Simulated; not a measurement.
Q: Ir (fcc (Cu type), space group No. 225) is relaxed with PBEsol in a plane-wave PAW code. What lattice parameters of the conventional cell result?

A: a = 3.830 Å.

Measured, for comparison: a (Å) 3.831 [static lattice; 0 K; as given in Daniel Mejia-Rodriguez, S. B. Trickey, Physical review. B. (2018), arXiv:1807.09216] against 3.830. The calculation is for a static lattice.

Space group Fm-3m (fcc (Cu type)). Symmetry was held in the PBEsol relaxation. No spin polarisation was allowed. Spin–orbit coupling is left out wherever it is not named.

Potentials: the earlier of the program's two PAW sets. The files were generated under PBE; for other functionals the program regenerates the frozen cores, and for LDA and PBEsol the local potential too.
